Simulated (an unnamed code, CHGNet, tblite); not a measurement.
## Ladder of methods for the c axis length of tetradymite Bi2Te3

Reference value: 30.497 Å (measured, temperature not stated, not corrected to a static lattice; as tabulated in Luo et al. (2012), arXiv:1308.1523).

```
level (code)           value (Å)
---------------------  ---------
GFN1-xTB (tblite)         28.995
CHGNet-r²SCAN             34.850
LDA (unnamed code)              29.881
PBE (unnamed code)              32.058
PBEsol (unnamed code)           30.310
PBE-D4 (unnamed code)           30.303
rVV10 (unnamed code)                 ?
r²SCAN (unnamed code)                ?
r²SCAN-D4 (unnamed code)             ?
r²SCAN+rVV10 (unnamed code)          ?
HSE06 (unnamed code)            32.429
PBE0 (unnamed code)             32.544
```

Complete the blanks.


- rVV10 (unnamed code), value (Å): 31.055
- r²SCAN (unnamed code), value (Å): 32.307
- r²SCAN-D4 (unnamed code), value (Å): 31.623
- r²SCAN+rVV10 (unnamed code), value (Å): 31.391

Differences against the reference: GFN1-xTB -4.93 %, CHGNet-r²SCAN +14.3 %, LDA -2.02 %, PBE +5.12 %, PBEsol -0.61 %, PBE-D4 -0.64 %, rVV10 +1.83 %, r²SCAN +5.94 %, r²SCAN-D4 +3.69 %, r²SCAN+rVV10 +2.93 %, HSE06 +6.34 %, PBE0 +6.71 %.

Leaving aside CHGNet-r²SCAN (doubt noted below): The reference's temperature isn't stated, so close values are not ranked against it. Off by more than 1.75 %, or 2.45 % on the side where a correction would as a rule narrow the miss (bounds picked here): PBE0 (+6.71 %), HSE06 (+6.34 %), r²SCAN (+5.94 %), PBE (+5.12 %), GFN1-xTB (-4.93 %), r²SCAN-D4 (+3.69 %), r²SCAN+rVV10 (+2.93 %), rVV10 (+1.83 %).

The measured value isn't corrected to a static lattice, so vibrations enter the comparison.  Density-functional levels without +SOC have no spin–orbit coupling. GFN1-xTB: the method was fitted mainly to molecules. GFN1-xTB: the run uses a supercell at the zone centre in place of a k mesh. CHGNet-r²SCAN: the cell has another shape than the first-principles one, perhaps another minimum in the same group. LDA: LDA has no dispersion term either, though it tends to give short spacings of layers, chains or molecules. PBE, r²SCAN: for a layered or molecular solid the relaxed cell lies over 5 % above the published volume, where the minimum can be shallow. PBE, PBEsol, r²SCAN, HSE06, PBE0: the cell comes from a level without a dispersion term, which matters for the spacing of layers, chains or molecules. Cutoffs and k meshes differ between the levels. The unnamed code's density-functional and Hartree–Fock values are scalar-relativistic unless marked +SOC, with PAW data made under PBE.

Machine-learned potentials (CHGNet-r²SCAN) are trained on DFT data: a solid inside that data is no test of them.

Differences are worked out from the printed values.
